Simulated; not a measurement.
According to DFT-LDA with PAW potentials, Sr in the fcc (Cu type) structure (Fm-3m) relaxes to a = 5.783 Å. Sr has 12 nearest neighbours from 4.09 Å (cuboctahedral).

Electronic character: metallic (no gap).

Measured, for comparison: a (Å) 6.045 [static lattice; 0 K; as given in Gábor I. Csonka, John P. Perdew, Adrienn Ruzsinszky et al., Physical Review B (2009), arXiv:0903.4037] against 5.783. The calculation is for a static lattice.

The LDA relaxation kept the symmetry of its start. The volume lies 12 % below the measured one (static lattice; 0 K; as given in Gábor I. Csonka, John P. Perdew, Adrienn Ruzsinszky et al., Physical Review B (2009), arXiv:0903.4037). Scalar-relativistic: spin–orbit coupling is off unless named, which matters more the heavier the elements.

Potentials: the earlier of the program's two PAW sets. The files were generated under PBE; for other functionals the program regenerates the frozen cores, and for LDA and PBEsol the local potential too.
